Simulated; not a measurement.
**PH (triplet): wave-function methods side by side at distance P1–H2 = 1.744 Å, aug-cc-pVDZ**

How much of the correlation energy of PH (triplet) does each wave-function method recover here?

Computed with an electronic-structure code, Gaussian basis. Level: aug-cc-pVDZ, core rule «outside noble gas», up to 5 orbitals frozen.

The runs, in order: UHF; CCSD(T) on ROHF; CCSD(T) on UHF; BCCD(T) on ROHF; CISD; CCSDT(Q) on ROHF; CCSDT(Q) on UHF; CASSCF and MRCISD+Q, 4 electrons in 4 orbitals; CASSCF and NEVPT2, 4 electrons in 4 orbitals; CASSCF and MRCISD+Q, 6 electrons in 5 orbitals; CASSCF and NEVPT4(SD), 6 electrons in 5 orbitals; CASSCF and NEVPT2, 6 electrons in 5 orbitals; Full CI.

19 further runs of the same task are left out: 1 for a known fault of the program, 16 that didn't finish, 2 set aside as unsound or not needed.

### Step 1. The system

The geometry derives from a PBE0/def2-TZVP stationary point (not a proven minimum). One bond is set to the value named and the two fragments are kept rigid.

2 atoms, charge 0, spin multiplicity 3.

Atoms are counted from 1 here; the program's logs count them from 0.

No contacts short enough for the rule that draws bonds.

In the tables R marks a restricted open-shell determinant and U an unrestricted one; 'pair' is the active space of 4 electrons in 4 orbitals; 'valence' is the active space of 6 electrons in 5 orbitals; energies count from the table's Hartree-Fock row.

### Step 2. UHF

Contents of in.yaml:

```yaml
crystal:
  periodic: [false, false, false]
  atoms:
    - {symbol: P, position_ang: [0.000000, 0.000000, 0.000000]}
    - {symbol: H, position_ang: [0.000000, 0.000000, 1.744000]}
basis:
  gaussian: {orbitals: aug-cc-pVDZ}
magnetization: {spin_polarized: true, initial_magnetization: 2}
hamiltonian: {xc: hf}
output: {orbitals: {seedname: orbitals}}
```

The run is started by

```bash
dft run in.yaml --threads 1 --pin off --events-out ev --progress --plain --max-ram 2393MiB
```

What it wrote:

```text
Functional definition: HF
  name "HF"
  cite "Fock, Z. Phys. 61, 126 (1930) doi:10.1007/BF01340294"
  parent pbe
  exchange = exact_x
  correlation = 0
365 factors; integrals over basis functions are off by at most 1.4e-3 eV
mean field evaluation 1: about -9285.8401 eV, gradient 4.9e0 eV
mean field evaluation 2: about -9285.8401 eV, gradient 4.9e0 eV
mean field evaluation 4: about -9286.2048 eV, gradient 5.8e-1 eV
mean field evaluation 8: about -9286.2133 eV, gradient 1.4e-2 eV
mean field -9286.21326882 eV, -341.2620432079 hartree, gradient 2.2e-5 eV, S^2 2.034257; 0 other end points of the search recorded, 0 dependent functions left out
reference -9286.21326882 eV, -341.2620432079 hartree; 9, 7 occupied and 27, 29 virtual orbitals, 365 factors
Total energy: -9286.21326882 eV, -341.2620432079 hartree
```

Wall time 0.58 s (1 thread of Intel Xeon at 2.50GHz, shared host).

From the report: ⟨S²⟩ of the determinant 2.034 (pure triplet: 2.00).

### Step 3. CCSD(T) on ROHF

Contents of in.yaml:

```yaml
crystal:
  periodic: [false, false, false]
  atoms:
    - {symbol: P, position_ang: [0.000000, 0.000000, 0.000000]}
    - {symbol: H, position_ang: [0.000000, 0.000000, 1.744000]}
basis:
  gaussian: {orbitals: aug-cc-pVDZ}
magnetization: {spin_polarized: false, initial_magnetization: 2}
correlation: {method: ccsd_t, electrons: outside_noble_gas}
output: {forces: true}
```

The command is unchanged.

What it wrote, shortened:

```text
Functional definition: HF
  name "HF"
  cite "Fock, Z. Phys. 61, 126 (1930) doi:10.1007/BF01340294"
  parent pbe
[...]
365 factors; integrals over basis functions are off by at most 1.4e-3 eV
[...]
mean field -9286.03430907 eV, -341.2554665582 hartree, gradient 1.6e-6 eV, S^2 2.000000; 1 other end points of the search recorded, 0 dependent functions left out
determinant -9286.03430907 eV, -341.2554665582 hartree, with singles and doubles -9289.36028629 eV, -341.3776939667 hartree
determinant -9282.61079736 eV, -341.1296548234 hartree, with singles and doubles -9285.83634782 eV, -341.2481916166 hartree
5 core orbitals not correlated: weight in the atoms' cores, before any rotation towards them, 1.000 or more for the frozen orbitals, at most 0.000 for the correlated occupied ones
reference -9286.03430907 eV, -341.2554665582 hartree; 4, 2 occupied and 27, 29 virtual orbitals, 365 factors
second order -2.53127109 eV of doubles, -0.09140617 eV of singles
cycle   1  -3.31192882 eV  change   -8.3e-2 eV  update   1.5e-2
[...]
cycle  11  -3.31859736 eV  change   -3.2e-8 eV  update   1.0e-6
perturbative correction -0.09342241 eV, -0.0034332103 hartree
[...]
Total energy: -9289.44632884 eV, -341.3808559719 hartree
Atom 0 at     0.000000     0.000000     0.000000 Å, force     0.000000    -0.000000     2.814887 eV/Å
Atom 1 at     0.000000     0.000000     1.744000 Å, force    -0.000000     0.000000    -2.814887 eV/Å
Dipole moment:    -0.000000     0.000000    -0.009908 e Å
```

It took 3.2 s on 1 thread of Intel Xeon at 2.50GHz, shared host.

From the report: correlation -3.4120 eV; T1 0.026; largest double amplitude 0.09.

### Step 4. CCSD(T) on UHF

in.yaml, as its differences from that of step 3:

```diff
@@ -7,3 +7,3 @@
   gaussian: {orbitals: aug-cc-pVDZ}
-magnetization: {spin_polarized: false, initial_magnetization: 2}
+magnetization: {spin_polarized: true, initial_magnetization: 2}
 correlation: {method: ccsd_t, electrons: outside_noble_gas}
```

The command is unchanged.

What it wrote, shortened:

```text
Functional definition: HF
  name "HF"
  cite "Fock, Z. Phys. 61, 126 (1930) doi:10.1007/BF01340294"
  parent pbe
[...]
365 factors; integrals over basis functions are off by at most 1.4e-3 eV
[...]
mean field -9286.21326882 eV, -341.2620432079 hartree, gradient 4.4e-6 eV, S^2 2.034257; 1 other end points of the search recorded, 0 dependent functions left out
determinant -9286.21326882 eV, -341.2620432079 hartree, with singles and doubles -9289.36449557 eV, -341.3778486547 hartree
determinant -9282.85112851 eV, -341.1384868302 hartree, with singles and doubles -9285.83999512 eV, -341.2483256521 hartree
5 core orbitals not correlated: weight in the atoms' cores, before any rotation towards them, 1.000 or more for the frozen orbitals, at most 0.000 for the correlated occupied ones
reference -9286.21326882 eV, -341.2620432079 hartree; 4, 2 occupied and 27, 29 virtual orbitals, 365 factors
second order -2.43521684 eV of doubles, -0.00000000 eV of singles
cycle   1  -3.13835525 eV  change   -7.6e-2 eV  update   1.5e-2
[...]
cycle  11  -3.14516993 eV  change   -3.7e-7 eV  update   6.5e-7
perturbative correction -0.08855684 eV, -0.0032544040 hartree
[...]
Total energy: -9289.44699560 eV, -341.3808804750 hartree
Atom 0 at     0.000000     0.000000     0.000000 Å, force     0.000000    -0.000000     2.815539 eV/Å
Atom 1 at     0.000000     0.000000     1.744000 Å, force    -0.000000     0.000000    -2.815539 eV/Å
Dipole moment:    -0.000000     0.000000    -0.009755 e Å
```

Wall time 3.8 s (1 thread of Intel Xeon at 2.50GHz, shared host).

From the report: ⟨S²⟩ of the determinant 2.034 (pure triplet: 2.00); correlation -3.2337 eV; T1 0.018; largest double amplitude 0.09.

### Step 5. BCCD(T) on ROHF

Contents of in.yaml:

```yaml
crystal:
  periodic: [false, false, false]
  atoms:
    - {symbol: P, position_ang: [0.000000, 0.000000, 0.000000]}
    - {symbol: H, position_ang: [0.000000, 0.000000, 1.744000]}
basis:
  gaussian: {orbitals: aug-cc-pVDZ}
magnetization: {spin_polarized: false, initial_magnetization: 2}
correlation: {method: bccd_t, electrons: outside_noble_gas}
```

Same command.

What it wrote, shortened:

```text
Functional definition: HF
  name "HF"
  cite "Fock, Z. Phys. 61, 126 (1930) doi:10.1007/BF01340294"
  parent pbe
[...]
365 factors; integrals over basis functions are off by at most 1.4e-3 eV
[...]
mean field -9286.03430907 eV, -341.2554665582 hartree, gradient 1.6e-6 eV, S^2 2.000000; 1 other end points of the search recorded, 0 dependent functions left out
determinant -9286.03430907 eV, -341.2554665582 hartree, with singles and doubles -9289.36028629 eV, -341.3776939667 hartree
determinant -9282.61079736 eV, -341.1296548234 hartree, with singles and doubles -9285.83634782 eV, -341.2481916166 hartree
5 core orbitals not correlated: weight in the atoms' cores, before any rotation towards them, 1.000 or more for the frozen orbitals, at most 0.000 for the correlated occupied ones
reference -9286.03430907 eV, -341.2554665582 hartree; 4, 2 occupied and 27, 29 virtual orbitals, 365 factors
second order -2.53127109 eV of doubles, -0.09140617 eV of singles
cycle   1  -3.31734558 eV  change   -8.8e-2 eV  update   1.6e-2
[...]
cycle  10  -3.31949393 eV  change    1.3e-6 eV  update   6.6e-6
perturbative correction -0.09277063 eV, -0.0034092578 hartree
Total energy: -9289.44657363 eV, -341.3808649679 hartree
```

Run time: 2.3 s. Hardware: 1 thread of Intel Xeon at 2.50GHz, shared host.

From the report: correlation -3.4123 eV; largest double amplitude 0.09.

### Step 6. CISD

in.yaml, as its differences from that of step 5:

```diff
@@ -8,2 +8,2 @@
 magnetization: {spin_polarized: false, initial_magnetization: 2}
-correlation: {method: bccd_t, electrons: outside_noble_gas}
+correlation: {active_space: {ras: {orbitals: [2, 2, 27], electrons: 6, max_holes: 2, max_particles: 2}, fixed_orbitals: true}}
```

Same command.

What it wrote:

```text
Functional definition: HF
  name "HF"
  cite "Fock, Z. Phys. 61, 126 (1930) doi:10.1007/BF01340294"
  parent pbe
  exchange = exact_x
  correlation = 0
365 factors; integrals over basis functions are off by at most 1.4e-3 eV
mean field evaluation 1: about -9285.6928 eV, gradient 5.3e0 eV
mean field evaluation 2: about -9285.6927 eV, gradient 5.3e0 eV
mean field evaluation 4: about -9286.0307 eV, gradient 5.8e-1 eV
mean field evaluation 8: about -9286.0343 eV, gradient 7.3e-5 eV
mean field -9286.03430907 eV, -341.2554665582 hartree, gradient 1.6e-6 eV, S^2 2.000000; 0 other end points of the search recorded, 0 dependent functions left out
reference -9286.03430907 eV, -341.2554665582 hartree; 9, 7 occupied and 27, 29 virtual orbitals, 365 factors
state -9289.24893545 eV, -341.3736018988 hartree
Total energy: -9289.24893545 eV, -341.3736018988 hartree
```

It took 1.8 s on 1 thread of Intel Xeon at 2.50GHz, shared host.

From the report: 7,600 determinants.

### Step 7. CCSDT(Q) on ROHF

in.yaml, as its differences from that of step 6:

```diff
@@ -8,2 +8,2 @@
 magnetization: {spin_polarized: false, initial_magnetization: 2}
-correlation: {active_space: {ras: {orbitals: [2, 2, 27], electrons: 6, max_holes: 2, max_particles: 2}, fixed_orbitals: true}}
+correlation: {method: ccsdt_q, electrons: outside_noble_gas}
```

Same command.

What it wrote, shortened:

```text
Functional definition: HF
  name "HF"
  cite "Fock, Z. Phys. 61, 126 (1930) doi:10.1007/BF01340294"
  parent pbe
[...]
596 factors; integrals over basis functions are off by at most 2.3e-7 eV
[...]
mean field -9286.03431196 eV, -341.2554666645 hartree, gradient 1.6e-6 eV, S^2 2.000000; 1 other end points of the search recorded, 0 dependent functions left out
determinant -9286.03431196 eV, -341.2554666645 hartree, with singles and doubles -9289.36029483 eV, -341.3776942806 hartree
determinant -9282.61080346 eV, -341.1296550477 hartree, with singles and doubles -9285.83635708 eV, -341.2481919568 hartree
5 core orbitals not correlated: weight in the atoms' cores, before any rotation towards them, 1.000 or more for the frozen orbitals, at most 0.000 for the correlated occupied ones
reference -9286.03431196 eV, -341.2554666645 hartree; 4, 2 occupied and 27, 29 virtual orbitals, 596 factors
second order -2.53128178 eV of doubles, -0.09140609 eV of singles
cycle   1  -3.11666923 eV  change   -4.9e-1 eV  update   6.4e-2
[...]
cycle  15  -3.43541511 eV  change   -8.9e-8 eV  update   3.6e-7
perturbative correction -0.00399371 eV, -0.0001467660 hartree
Total energy: -9289.47372078 eV, -341.3818626071 hartree
```

It took 9 s on 1 thread of Intel Xeon at 2.50GHz, shared host.

From the report: correlation -3.4394 eV; T1 0.026; largest double amplitude 0.09.

### Step 8. CCSDT(Q) on UHF

in.yaml, as its differences from that of step 7:

```diff
@@ -7,3 +7,3 @@
   gaussian: {orbitals: aug-cc-pVDZ}
-magnetization: {spin_polarized: false, initial_magnetization: 2}
+magnetization: {spin_polarized: true, initial_magnetization: 2}
 correlation: {method: ccsdt_q, electrons: outside_noble_gas}
```

The command is unchanged.

What it wrote, shortened:

```text
Functional definition: HF
  name "HF"
  cite "Fock, Z. Phys. 61, 126 (1930) doi:10.1007/BF01340294"
  parent pbe
[...]
596 factors; integrals over basis functions are off by at most 2.3e-7 eV
[...]
mean field -9286.21327144 eV, -341.2620433040 hartree, gradient 4.5e-6 eV, S^2 2.034256; 1 other end points of the search recorded, 0 dependent functions left out
determinant -9286.21327144 eV, -341.2620433040 hartree, with singles and doubles -9289.36450447 eV, -341.3778489817 hartree
determinant -9282.85113388 eV, -341.1384870275 hartree, with singles and doubles -9285.84000327 eV, -341.2483259518 hartree
5 core orbitals not correlated: weight in the atoms' cores, before any rotation towards them, 1.000 or more for the frozen orbitals, at most 0.000 for the correlated occupied ones
reference -9286.21327144 eV, -341.2620433040 hartree; 4, 2 occupied and 27, 29 virtual orbitals, 596 factors
second order -2.43522721 eV of doubles, -0.00000000 eV of singles
cycle   1  -2.91968228 eV  change   -4.8e-1 eV  update   6.6e-2
[...]
cycle  15  -3.25708679 eV  change    2.6e-8 eV  update   2.9e-7
perturbative correction -0.00367029 eV, -0.0001348808 hartree
Total energy: -9289.47402853 eV, -341.3818739167 hartree
```

Wall time 9.5 s (1 thread of Intel Xeon at 2.50GHz, shared host).

From the report: ⟨S²⟩ of the determinant 2.034 (pure triplet: 2.00); correlation -3.2608 eV; T1 0.018; largest double amplitude 0.09.

(Continued in part 2 of 2.)
